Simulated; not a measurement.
Results of BLYP (PAW) for rock-salt SrTe.

Settings: plane-wave cutoff 520 eV, 10×10×10 k mesh, Fermi–Dirac smearing 0.01 eV, scalar-relativistic PAW data made under PBE.

Computed at the level's own relaxed cell.

**Question.** Estimate the bulk modulus, volume per atom, smallest direct gap on the k points sampled and pressure derivative B′ of the bulk modulus that the calculation returns.

**Answer.** 
bulk modulus: 29.4 GPa
volume per atom: 39.90 Å³/atom
smallest direct gap on the k points sampled: 2.69 eV
pressure derivative B′ of the bulk modulus: 4.3

Measured, for comparison: bulk modulus 39.5 GPa, equilibrium volume per atom 36.91 Å³/atom (temperature not stated, not corrected to a static lattice; as tabulated in Roshan et al. (2021), arXiv:2110.13857). Computed (rounded) less measured: bulk modulus -26 %, equilibrium volume per atom +8.1 %.

Spin–orbit coupling is not included; with these elements it can move the gap by several tenths of an eV or more.

The computed numbers hold no vibrational or temperature effects.

Cost on a shared machine: around 29 core-seconds (rough).
